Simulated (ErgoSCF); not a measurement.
# PBE0/6-31+G(d) (spherical functions) run of H2S (hydrogen sulfide)

What is the vertical electron affinity of H2S (hydrogen sulfide) at PBE0/6-31+G* (spherical functions)? 

The results are computed with ErgoSCF 3.8.

2 further runs of the same task are left out: 1 that didn't finish, 1 set aside as unsound or not needed.

**Experimental background.**

From NIST CCCBDB, for the gas: dipole moment 0.97 D.

The results are compared with them further down.

### 1 Starting point

H2S: 3 atoms, total charge 0, spin state singlet. As SMILES, `S`. The coordinates come from a PBE0-D4/def2-TZVP relaxation.

Bond lengths: S1–H2 1.341 Å, S1–H3 1.341 Å. Angles: H2–S1–H3 92.3°.

### 2 A single-point energy at PBE0/6-31+G(d) (spherical functions)

ergo.in reads:

```
set_nthreads(1)
charge = 0
XC.type = "GC2"
tmpdir = "."
scf.max_number_of_iterations = 100
basis = "6-31+G*"
scf.output_mulliken_pop = 1
scf.use_diagonalization = 1
molecule_inline
S      0.93635929    -0.53025715     0.46090420
H      0.18500419     1.88537975     0.30689152
H     -1.12136348    -1.35512260    -0.76779572
EOF
run "PBE0"
```

The basis set 6-31+G* is read from a file made from the Basis Set Exchange's data (not shown).

Run with:

```bash
$ ergo < ergo.in
```

The program printed:

```text
[...]
INDF Weighted mixed functional:
[...]
INSC Energy   1 =       -212.31979343484
[...]
INDE E_LUMO =          0.00035763549
[...]
INSC Energy  15 =       -399.22077587920  ( diff      0.000000000000739 )
[...]
RESC CONVERGED after  15 iterations.
RESC FINAL ENERGY:       -399.22077587920
[...]
INSC SCF: dipole_moment_x [atomic units] =      -0.47545968
INSC SCF: dipole_moment_y [atomic units] =       0.26927884
INSC SCF: dipole_moment_z [atomic units] =      -0.23402958
[...]
```

Run time: 2.9 s. Hardware: 1 thread of Arm Neoverse N1, shared host; peak memory 0.26 GiB.

### 3 The doublet anion

ergo.in reads:

```
set_nthreads("env")
XC.type = "GC2"
scf.output_mulliken_pop = 1
scf.use_diagonalization = 1
basis = "6-31+G*"
tmpdir = "."
charge = -1
spin_polarization = 1
scf.max_number_of_iterations = 100
molecule_inline
S    0.93635929  -0.53025715   0.46090420
H    0.18500419   1.88537975   0.30689152
H   -1.12136348  -1.35512260  -0.76779572
EOF
run "PBE0"
```

The basis set 6-31+G* is read from a file made from the Basis Set Exchange's data (not shown).

Run with:

```bash
$ ergo ergo.in
```

The program printed:

```text
[...]
INDF Weighted mixed functional:
[...]
INSC Energy   1 =       -220.48677382726
[...]
INDE E_LUMO =          0.16277768821
[...]
INSC Energy  16 =       -399.17158085760  ( diff     -0.000000000036550 )
[...]
RESC CONVERGED after  16 iterations.
RESC FINAL ENERGY:       -399.17158085760
RESC FINAL <S2> =          0.75094461593
[...]
INSC SCF: dipole_moment_x [atomic units] =      -0.09061119
INSC SCF: dipole_moment_y [atomic units] =       0.05132029
INSC SCF: dipole_moment_z [atomic units] =      -0.04495243
[...]
```

Run time: 4.5 s. Hardware: 1 thread of Arm Neoverse N1, shared host; peak memory 0.26 GiB.

### 4 Outcome

At PBE0/6-31+G* (spherical functions):

| quantity | value |
| --- | --- |
| singlet H2S: total energy | -399.22078 Eh |
| singlet H2S: dipole moment | 1.51 D |
| doublet anion: total energy | -399.17158 Eh |
| doublet anion: ⟨S²⟩ | 0.751 |
| vertical electron affinity (to the doublet anion) | -1.339 eV |

What this shows: The anion lies 1.34 eV (31 kcal/mol) above the neutral: the electron isn't bound at this level, and such a value depends on the basis. At PBE0/6-31+G*: The measured dipole moment is 0.97 D (NIST CCCBDB); the computed value is 0.54 D (56 %) too high. Mulliken charges (doublet anion) run from -1.23 on S1 to +0.11 on H2; in a basis this large or diffuse they mean little.
